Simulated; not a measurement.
Property card for CoPt

CoPt:
```cif
data_CoPt
_chemical_formula_sum 'Co1 Pt1'
_space_group_name_H-M_alt 'P 1'
_space_group_IT_number 1
_cell_length_a 2.67584
_cell_length_b 2.67584
_cell_length_c 3.72974
_cell_angle_alpha 90.000
_cell_angle_beta 90.000
_cell_angle_gamma 90.000
loop_
_space_group_symop_operation_xyz
  'x, y, z'
loop_
_atom_site_label
_atom_site_type_symbol
_atom_site_fract_x
_atom_site_fract_y
_atom_site_fract_z
_atom_site_occupancy
Co1 Co 0.00000 0.00000 0.00000 1
Pt1 Pt 0.50000 0.50000 0.50000 1
```
The run is spin-polarised; directions of the spins, atom by atom: ↑ ↑.

Space group P4/mmm (No. 123), L1₀ or tetragonal B2; conventional cell a = b = 2.6758 Å, c = 3.7297 Å, α = β = γ = 90.00°.

Method: r²SCAN in a plane-wave PAW code. The cell and atoms are relaxed at this level. Other levels are named where they apply.

### Cell and energy

```json
{
 "volume_per_atom": "13.35 Å³",
 "density": "15.79 g/cm³",
 "Formation energy from the elements (no fitted shifts)": "-0.14 eV/atom"
}
```

### Electronic structure

```json
{
 "electronic_character": "metallic (no gap)",
 "Density of states at the Fermi level": "0.69 states/eV per atom (mean over ±0.08 eV)"
}
```

### Magnetism

```json
{
  "magnetic_order": "ferromagnetic",
  "net_moment": "1.22 μB per atom"
}
```

### Mechanics

```json
{
  "Bulk modulus (Birch–Murnaghan fit)": "228 GPa",
  "Pressure derivative B′": "5.1"
}
```

### Charges

```json
{
  "bader_charges": "Co +0.58, Pt -0.58 e"
}
```

Measured values beside these (the calculation is for a static lattice, so differences also hold thermal and zero-point effects unless the basis says static lattice):

| quantity | measured | r²SCAN | basis and source |
|---|---|---|---|
| c (Å) | 3.707 | 3.730 | temperature not stated; as given in S Karoui, H Amara, B Legrand et al., Journal of Physics Condensed Matter (2013), arXiv:1204.5845 |

The cell was relaxed with r²SCAN under the symmetry of its start. The final state is ferromagnetic, chosen from 5 collinear starts compared on coarse meshes (ties went to the first, and starts can fall back to one state), not a proven ground state. Textbook magnetic order: ferromagnetic. Other orbital occupations within this spin state were not tried. For itinerant 3d metals, meta-GGAs of the SCAN family and hybrids are commonly reported to give too large moments. Axis ratios of metals converge slowly with the k-mesh, so a and c are less sure than the volume. The references are the lowest solids computed at this level, not always the standard phases. Scalar-relativistic: spin–orbit coupling is off unless named, which matters more the heavier the elements.

Potentials: the earlier of the program's two PAW sets. The files were generated under PBE; for other functionals the program regenerates the frozen cores, and for LDA and PBEsol the local potential too.
